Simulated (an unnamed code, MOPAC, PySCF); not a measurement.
## How well does each level of theory give the lattice parameter a of zinc-blende InP?

Reference value: 5.858 Å (measured, static lattice: zero-point anharmonic expansion removed; as tabulated in Mejia-Rodriguez and Trickey (2018), arXiv:1807.09216).

What do PM6 semi-empirical Hartree-Fock (MOPAC), PBE, HSE06-D3(BJ), MP2, CCSD give, and how far is each from the reference?


```
level (code)                                value (Å)  error (%)
---------------------------------------  ------------  ---------
PM6 semi-empirical Hartree-Fock (MOPAC)         5.599      -4.42
PBE (unnamed code)                                    5.959      +1.72
HSE06-D3(BJ) (unnamed code)                           5.829      -0.50
MP2 (PySCF)                              5.966 ± 0.02      +1.84
CCSD (PySCF)                             5.976 ± 0.02      +2.01
```

Of the ranked levels HSE06-D3(BJ) (-0.50 %) comes nearest. Among them PM6 semi-empirical Hartree-Fock (MOPAC) (-4.42 %) misses by most. Every ranked level misses the reference by more than 0.3 %.

A ± on a computed value is a rough bar: the spread of its extrapolation, a floor set from checks against published values, or a statistical error. PM6 semi-empirical Hartree-Fock (MOPAC): the method was fitted mainly to molecules. PM6 semi-empirical Hartree-Fock (MOPAC): the run uses a supercell at the zone centre in place of a k mesh. MP2 and CCSD: the In 4d shell is left out of the correlation, which tends to make the lattice parameter too long, and the ± doesn't cover this. Cutoffs and k meshes differ between the levels. The unnamed code's density-functional and Hartree–Fock values are scalar-relativistic unless marked +SOC, with PAW data made under PBE.

Differences are worked out from the printed values.

The unnamed code is an electronic-structure program.
